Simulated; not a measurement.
# C₃H₄O₂S: single points with varied inputs, part 2 of 2

Gaussian basis; the settings change from run to run. Earlier steps stand in the parts before.

### Step 6. r2SCAN50/def2-mTZVPP

Set apart from the defaults: coordinates scaled by 1.05.

Contents of in.yaml:

```yaml
crystal:
  periodic: [false, false, false]
  atoms:
    - {symbol: O, position_ang: [-0.937993, -1.485669, 1.556429]}
    - {symbol: S, position_ang: [0.144104, -1.016083, 0.622457]}
    - {symbol: O, position_ang: [1.467087, -1.732208, 0.597102]}
    - {symbol: C, position_ang: [-0.483564, -0.566426, -1.066750]}
    - {symbol: C, position_ang: [-0.263673, 0.799461, -0.866597]}
    - {symbol: C, position_ang: [0.329568, 0.886958, 0.598333]}
    - {symbol: H, position_ang: [-0.888271, -1.194828, -1.919856]}
    - {symbol: H, position_ang: [-0.456659, 1.668390, -1.573919]}
    - {symbol: H, position_ang: [-0.329786, 1.409841, 1.375182]}
    - {symbol: H, position_ang: [1.419197, 1.230566, 0.677618]}
basis:
  gaussian: {orbitals: def2-mTZVPP}
hamiltonian: {xc: {name: r2SCAN50}}
output: {forces: true}
```

On the command line:

```bash
> dft run in.yaml --threads 4 --pin off --events-out ev --progress --plain --max-ram 10444MiB
```

The log of the run (excerpt; [...] marks lines left out):

```text
Functional definition: r2SCAN50
  name "r2SCAN50"
  cite "Bursch, Neugebauer, Ehlert & Grimme, J. Chem. Phys. 156, 134105 (2022) doi:10.1063/5.0086040"
  cite "Furness, Kaplan, Ning, Perdew & Sun, J. Phys. Chem. Lett. 11, 8208 (2020) doi:10.1021/acs.jpclett.0c02405"
  cite "Furness, Kaplan, Ning, Perdew & Sun, J. Phys. Chem. Lett. 11, 9248 (2020) doi:10.1021/acs.jpclett.0c03077"
  parent r2scan
[...]
1392 factors; integrals over basis functions are off by at most 1.1e-3 eV
[...]
mean field -18097.45096074 eV, -665.0690559144 hartree, gradient 1.1e-5 eV, S^2 0.000000; 0 other end points of the search recorded, 0 dependent functions left out
[...]
reference -18097.45096580 eV, -665.0690561003 hartree; 27, 27 occupied and 125, 125 virtual orbitals, 1392 factors
Total energy: -18097.45096580 eV, -665.0690561003 hartree
Atom 0 at    -0.937993    -1.485669     1.556429 Å, force     2.581267     1.081833    -2.194669 eV/Å
Atom 1 at     0.144104    -1.016083     0.622457 Å, force     0.157510    -0.823501     0.606181 eV/Å
Atom 2 at     1.467087    -1.732208     0.597102 Å, force    -3.140047     1.668324     0.087360 eV/Å
Atom 3 at    -0.483564    -0.566426    -1.066750 Å, force     0.507153     2.808636     0.549431 eV/Å
Atom 4 at    -0.263673     0.799461    -0.866597 Å, force    -0.165216    -2.557975     0.243320 eV/Å
Atom 5 at     0.329568     0.886958     0.598333 Å, force    -0.237553     0.017670    -0.600148 eV/Å
Atom 6 at    -0.888271    -1.194828    -1.919856 Å, force     0.738593     1.077078     1.574745 eV/Å
Atom 7 at    -0.456659     1.668390    -1.573919 Å, force     0.337971    -1.566887     1.250490 eV/Å
Atom 8 at    -0.329786     1.409841     1.375182 Å, force     1.045091    -0.999666    -1.330693 eV/Å
Atom 9 at     1.419197     1.230566     0.677618 Å, force    -1.824770    -0.705512    -0.186018 eV/Å
Dipole moment:    -0.165439     0.962396    -0.662108 e Å
```

Wall time 3.3 s (4 threads of Arm Neoverse V2, shared host).

Largest force 3.557 eV/Å, dipole 5.67 D.

### Step 7. SPW92/6-31G*

Set apart from the defaults: atoms shaken by 0.15 Å, density fitting with cc-pVTZ-jkfit.

Contents of in.yaml:

```yaml
crystal:
  periodic: [false, false, false]
  atoms:
    - {symbol: O, position_ang: [-0.922522, -1.405362, 1.223575]}
    - {symbol: S, position_ang: [0.087793, -1.070723, 0.752780]}
    - {symbol: O, position_ang: [1.332111, -1.610251, 0.394580]}
    - {symbol: C, position_ang: [-0.271433, -0.530828, -0.873759]}
    - {symbol: C, position_ang: [-0.229896, 0.874178, -0.856168]}
    - {symbol: C, position_ang: [0.166624, 0.900298, 0.739363]}
    - {symbol: H, position_ang: [-0.812067, -1.071080, -1.685270]}
    - {symbol: H, position_ang: [-0.384816, 1.642750, -1.508174]}
    - {symbol: H, position_ang: [-0.527620, 1.805768, 1.495168]}
    - {symbol: H, position_ang: [1.462137, 1.217524, 0.814889]}
basis:
  gaussian: {orbitals: "6-31G*", fitting: {mean_field: cc-pVTZ-jkfit}}
hamiltonian: {xc: {name: SPW92}}
```

The command is unchanged.

The log of the run:

```text
Functional definition: SPW92
  name "SPW92"
  cite "Dirac, Proc. Camb. Phil. Soc. 26, 376 (1930) doi:10.1017/S0305004100016108"
  cite "Slater, Phys. Rev. 81, 385 (1951) doi:10.1103/PhysRev.81.385"
  cite "Perdew & Wang, Phys. Rev. B 45, 13244 (1992) doi:10.1103/PhysRevB.45.13244"
  exchange = slater_x
  correlation = pw_c
636 factors; integrals over basis functions are off by at most 1.5e-1 eV
mean field evaluation 1: about -17984.2981 eV, gradient 8.4e1 eV
mean field evaluation 2: about -17955.7777 eV, gradient 1.5e2 eV
mean field evaluation 4: about -17997.1430 eV, gradient 1.3e1 eV
mean field evaluation 8: about -17997.5253 eV, gradient 2.2e-1 eV
mean field evaluation 16: about -17997.5231 eV, gradient 4.2e-5 eV
mean field -17997.52312672 eV, -661.3967757475 hartree, gradient 4.2e-5 eV, S^2 0.000000; 0 other end points of the search recorded, 0 dependent functions left out
reference -17997.52314884 eV, -661.3967765607 hartree; 27, 27 occupied and 75, 75 virtual orbitals, 636 factors
Total energy: -17997.52314884 eV, -661.3967765607 hartree
```

Wall time 0.4 s (4 threads of Arm Neoverse V2, shared host).

### Step 8. CAM-B3LYP/ANO-RCC-VTZP

This run has relativity set to none.

Contents of in.yaml:

```yaml
crystal:
  periodic: [false, false, false]
  atoms:
    - {symbol: O, position_ang: [-0.893327, -1.414923, 1.482313]}
    - {symbol: S, position_ang: [0.137242, -0.967698, 0.592816]}
    - {symbol: O, position_ang: [1.397226, -1.649722, 0.568668]}
    - {symbol: C, position_ang: [-0.460537, -0.539454, -1.015952]}
    - {symbol: C, position_ang: [-0.251117, 0.761391, -0.825330]}
    - {symbol: C, position_ang: [0.313874, 0.844722, 0.569841]}
    - {symbol: H, position_ang: [-0.845972, -1.137932, -1.828435]}
    - {symbol: H, position_ang: [-0.434913, 1.588943, -1.498970]}
    - {symbol: H, position_ang: [-0.314082, 1.342706, 1.309697]}
    - {symbol: H, position_ang: [1.351616, 1.171967, 0.645350]}
basis:
  gaussian: {orbitals: ANO-RCC-VTZP}
hamiltonian: {xc: {name: CAM-B3LYP}, pseudopotentials: {relativity: none}}
output: {forces: true}
```

Same command.

The log of the run (excerpt; [...] marks lines left out):

```text
Functional definition: CAM-B3LYP
  name "CAM-B3LYP"
  cite "Yanai, Tew & Handy, Chem. Phys. Lett. 393, 51 (2004) doi:10.1016/j.cplett.2004.06.011"
  cite "Iikura, Tsuneda, Yanai & Hirao, J. Chem. Phys. 115, 3540 (2001) doi:10.1063/1.1383587"
  cite "Becke, Phys. Rev. A 38, 3098 (1988) doi:10.1103/PhysRevA.38.3098"
  cite "Lee, Yang & Parr, Phys. Rev. B 37, 785 (1988) doi:10.1103/PhysRevB.37.785"
  cite "Vosko, Wilk & Nusair, Can. J. Phys. 58, 1200 (1980) doi:10.1139/p80-159"
[...]
  # Exact exchange under (alpha + beta erf(omega r))/r, Becke's under what is left of 1/r.
[...]
1627 factors; their error is unknown
464 factors; integrals over basis functions are off by at most 1.1e-5 eV
[...]
mean field -18096.55756090 eV, -665.0362240757 hartree, gradient 4.8e-5 eV, S^2 0.000000; 0 other end points of the search recorded, 0 dependent functions left out
[...]
WARN: the results are in doubt because the basis set is contracted for relativity, which is off
[...]
Atom 0 at    -0.893327    -1.414923     1.482313 Å, force    -0.158709    -0.112025     0.177702 eV/Å
Atom 1 at     0.137242    -0.967698     0.592816 Å, force    -0.043726     0.240949    -0.172063 eV/Å
Atom 2 at     1.397226    -1.649722     0.568668 Å, force     0.214029    -0.150162     0.028969 eV/Å
Atom 3 at    -0.460537    -0.539454    -1.015952 Å, force     0.007492     0.256085    -0.047060 eV/Å
Atom 4 at    -0.251117     0.761391    -0.825330 Å, force    -0.106881    -0.162309    -0.226206 eV/Å
Atom 5 at     0.313874     0.844722     0.569841 Å, force     0.069011     0.064018     0.156523 eV/Å
Atom 6 at    -0.845972    -1.137932    -1.828435 Å, force     0.045599     0.063335     0.097929 eV/Å
Atom 7 at    -0.434913     1.588943    -1.498970 Å, force     0.019257    -0.103278     0.075028 eV/Å
Atom 8 at    -0.314082     1.342706     1.309697 Å, force     0.070653    -0.057895    -0.082809 eV/Å
Atom 9 at     1.351616     1.171967     0.645350 Å, force    -0.116725    -0.038716    -0.008013 eV/Å
Dipole moment:    -0.153060     0.866677    -0.606468 e Å
In doubt: the basis set is contracted for relativity, which is off
```

Wall time 11 s (4 threads of Arm Neoverse V2, shared host); peak memory 1.1 GiB.

Largest force 0.299 eV/Å, dipole 5.13 D. The log holds a warning on this run.

### Step 9. BHLYP/STO-3G

This run has unrestricted orbitals, D3(BJ) with three-body dispersion.

Changes to in.yaml since step 8:

```diff
@@ -14,4 +14,4 @@
 basis:
-  gaussian: {orbitals: ANO-RCC-VTZP}
-hamiltonian: {xc: {name: CAM-B3LYP}, pseudopotentials: {relativity: none}}
-output: {forces: true}
+  gaussian: {orbitals: STO-3G}
+magnetization: {spin_polarized: true, initial_magnetization: 0}
+hamiltonian: {xc: {name: BHLYP}, dispersion: d3bjatm}
```

Launched as before.

The log of the run:

```text
Functional definition: BHLYP
  name "BHLYP"
  cite "Becke, J. Chem. Phys. 98, 1372 (1993) doi:10.1063/1.464304"
  cite "Becke, Phys. Rev. A 38, 3098 (1988) doi:10.1103/PhysRevA.38.3098"
  cite "Lee, Yang & Parr, Phys. Rev. B 37, 785 (1988) doi:10.1103/PhysRevB.37.785"
  parameter a = 0.5
  exchange = (1 - a)*b88_x + a*exact_x
  correlation = lyp_c
516 factors; integrals over basis functions are off by at most 4.6e-5 eV
mean field evaluation 1: about -17866.0306 eV, gradient 3.6e1 eV
mean field evaluation 2: about -17859.7593 eV, gradient 5.1e1 eV
mean field evaluation 4: about -17874.9576 eV, gradient 1.5e0 eV
mean field evaluation 8: about -17875.0563 eV, gradient 5.3e-2 eV
mean field evaluation 16: about -17873.2667 eV, gradient 6.4e0 eV
mean field -17875.05630680 eV, -656.8962031266 hartree, gradient 1.8e-5 eV, S^2 0.000000; 1 other end points of the search recorded, 0 dependent functions left out
reference -17875.05642226 eV, -656.8962073697 hartree; 27, 27 occupied and 11, 11 virtual orbitals, 516 factors
Total energy: -17875.41297286 eV, -656.9093103624 hartree
```

Run time: 0.7 s. Hardware: 4 threads of Arm Neoverse V2, shared host.

⟨S²⟩ 0.000.

### Step 10. revPBE/aug-pcseg-2

This run has multiplicity 3, D3(BJ) dispersion.

Changes to in.yaml since step 9:

```diff
@@ -14,4 +14,4 @@
 basis:
-  gaussian: {orbitals: STO-3G}
-magnetization: {spin_polarized: true, initial_magnetization: 0}
-hamiltonian: {xc: {name: BHLYP}, dispersion: d3bjatm}
+  gaussian: {orbitals: aug-pcseg-2}
+magnetization: {spin_polarized: true, initial_magnetization: 2}
+hamiltonian: {xc: {name: revPBE}, dispersion: d3bj}
```

Launched as before.

The log of the run:

```text
Functional definition: revPBE
  name "revPBE"
  cite "Zhang & Yang, Phys. Rev. Lett. 80, 890 (1998) doi:10.1103/PhysRevLett.80.890"
  cite "Perdew, Burke & Ernzerhof, Phys. Rev. Lett. 77, 3865 (1996) doi:10.1103/PhysRevLett.77.3865"
  parameter kappa = 1.245
  parameter beta = 0.06672455060314922
  exchange = pbe_x(kappa = kappa, mu = beta*pi^2/3)
  correlation = pbe_c(beta = beta)
1568 factors; their error is unknown
mean field evaluation 1: about -18076.3046 eV, gradient 6.8e1 eV
mean field evaluation 2: about -17919.4761 eV, gradient 1.7e2 eV
mean field evaluation 4: about -18090.1556 eV, gradient 4.6e1 eV
mean field evaluation 8: about -18098.8998 eV, gradient 7.8e-1 eV
mean field evaluation 16: about -18098.8377 eV, gradient 2.3e-2 eV
mean field evaluation 32: about -18096.7655 eV, gradient 2.5e0 eV
mean field -18098.83769159 eV, -665.1200173330 hartree, gradient 7.1e-6 eV, S^2 2.007765; 3 other end points of the search recorded, 0 dependent functions left out
reference -18098.83780730 eV, -665.1200215852 hartree; 28, 26 occupied and 344, 346 virtual orbitals, 1568 factors
Total energy: -18099.49437070 eV, -665.1441498454 hartree
```

Wall time 22 s (4 threads of Arm Neoverse V2, shared host); peak memory 2 GiB.

⟨S²⟩ 2.008.

### Step 11. All runs side by side

| level | charge | multiplicity | geometry | functions | energy (eV) | time |
| --- | --- | --- | --- | --- | --- | --- |
| r2SCAN50/6-31G | 0 | 1 | scaled | 66 | -18085.198 | 6.5 s |
| wB97X-V/pcseg-2 | 0 | 1 | shaken | 240 | -18100.571 | 8 s |
| HSE06/6-31G* | 1 | 2 | relaxed | 102 | -18079.126 | 6 s |
| wB97/def2-SVP | 0 | 1 | relaxed | 108 | -18091.576 | 2.1 s |
| r2SCAN50/def2-mTZVPP | 0 | 1 | scaled | 152 | -18097.451 | 3.3 s |
| SPW92/6-31G* | 0 | 1 | shaken | 102 | -17997.523 | 0.4 s |
| CAM-B3LYP/ANO-RCC-VTZP | 0 | 1 | relaxed | 240 | -18096.558 | 11 s |
| BHLYP/STO-3G | 0 | 1 | relaxed | 38 | -17875.413 | 0.7 s |
| revPBE/aug-pcseg-2 | 0 | 3 | relaxed | 372 | -18099.494 | 22 s |

### Step 12. What came out

This closing draws on all 2 parts.

| quantity | value |
| --- | --- |
| runs | 9 |
| quickest | SPW92/6-31G*, 0.4 s |
| slowest | revPBE/aug-pcseg-2, 22 s |
| spread of total energies, same state and geometry | 221.1 eV |

What this shows: revPBE/aug-pcseg-2 took 54 times as long as SPW92/6-31G*. The jobs differ in tasks and options as well as level. The totals spread over 221 eV; they can't be compared across methods or bases. At the PBE0-D4/def2-TZVP geometry and in the same state, runs without warnings or point charges leave forces up to 1.35 eV/Å (wB97/def2-SVP), against 10.6 eV/Å where the atoms were moved.
